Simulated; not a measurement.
System: zinc-blende HgSe. Method: LC-ωPBE (plane waves, PAW).

Numerical settings: plane-wave cutoff 460 eV, 8×8×8 k mesh, Fermi–Dirac smearing 0.01 eV, scalar-relativistic PAW data made under PBE.

A third-order Birch–Murnaghan fit to the energies gives V0 = 27.845 Å³/atom, B0 = 65.5 GPa, B′ = 4.7.

```
V (Å³/atom)  P (GPa)
-----------  -------
26.453           [?]
27.149           [?]
27.519           [?]
27.845          0.00
28.542           [?]
28.984         -2.39
```

Task: Estimate the withheld pressures from this fit; the answers are the runs' own values.

Result: 
- 26.453, P (GPa): 3.79
- 27.149, P (GPa): 1.76
- 27.519, P (GPa): 0.79
- 28.542, P (GPa): -1.53

The formula P = (3/2) B0 (x^(7/3) − x^(5/3)) [1 + (3/4)(B′ − 4)(x^(2/3) − 1)] with x = V0/V meets the computed pressures within 0.01 GPa when these rounded values are put in.

Measured, for comparison: bulk modulus 50 GPa (temperature not stated, no zero-point or thermal correction, our sources range from 48.5 to 51.6; as tabulated in Toher et al. (2017), arXiv:1611.05714); equilibrium volume per atom 28.16 Å³/atom (293 K, no zero-point or thermal correction; as tabulated in Cardona et al. (2009), arXiv:0908.2634). Computed (rounded) less measured: bulk modulus +31 % (+27 % to +35 % over the range), equilibrium volume per atom -1.1 %. A static lattice is as a rule a little smaller and stiffer than an uncorrected measurement, which narrows the difference in the equilibrium volume per atom and would widen misses of the other sign.

Spin–orbit coupling is not included; it can shift volumes and moduli of such heavy elements.
